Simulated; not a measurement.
With DFT-PBE with PAW potentials, BeTe in the zinc blende structure (F-43m) relaxes to a = 5.664 Å. Be has 4 nearest neighbours from 2.45 Å (tetrahedral); Te has 4 nearest neighbours from 2.45 Å (tetrahedral). Its formation energy from the elements is -0.36 eV/atom, with no fitted shifts.

It is gapped at this level: 2.03 eV (indirect). The valence maximum lies at Γ and the conduction minimum at X (3 equivalent valleys). The screened hybrid HSE06 puts the gap at 2.70 eV. Gap from PBE with spin–orbit coupling: 1.74 eV. Electrons at the band edge weigh 0.26, 0.26, 1.9 mₑ (principal values).

The bulk modulus is 56.4 GPa. The relaxed-ion elastic constants in GPa are C11 = 96.6, C12 = 36.5, C44 = 49.4. The elastic constants imply a Debye temperature near 331 K. Perturbation theory gives ε∞ = 7.41. Letting the ions move raises it to ε0 = 8.57. Born charges are Be +1.36, Te -1.36 e. Without the LO–TO term the highest mode at Γ lies at 13.61 THz. Bader charges are Be +1.47, Te -1.47 e.

Measured, for comparison: gap (eV) 2.80 [temperature not stated; as given in arXiv:1807.05623] against 2.03 (1.74 with spin–orbit coupling); HSE06 2.70; a (Å) 5.626 [temperature not stated; as given in Fabio Bernardini, Maria Peressi, Vincenzo Fiorentini, Physical review. B, Condensed matter (2000), arXiv:cond-mat/0007180] against 5.664; B₀ (GPa) 67.0 [room temperature; as given in arXiv:2303.01780] against 56.4. The calculation is for a static lattice.

Symmetry was held in the PBE relaxation. The volume moved by 30 % from the start of the relaxation. The references are the lowest solids computed at this level, not always the standard phases. Spin–orbit coupling is left out wherever it is not named.

Potentials: the later of the program's two PAW sets.
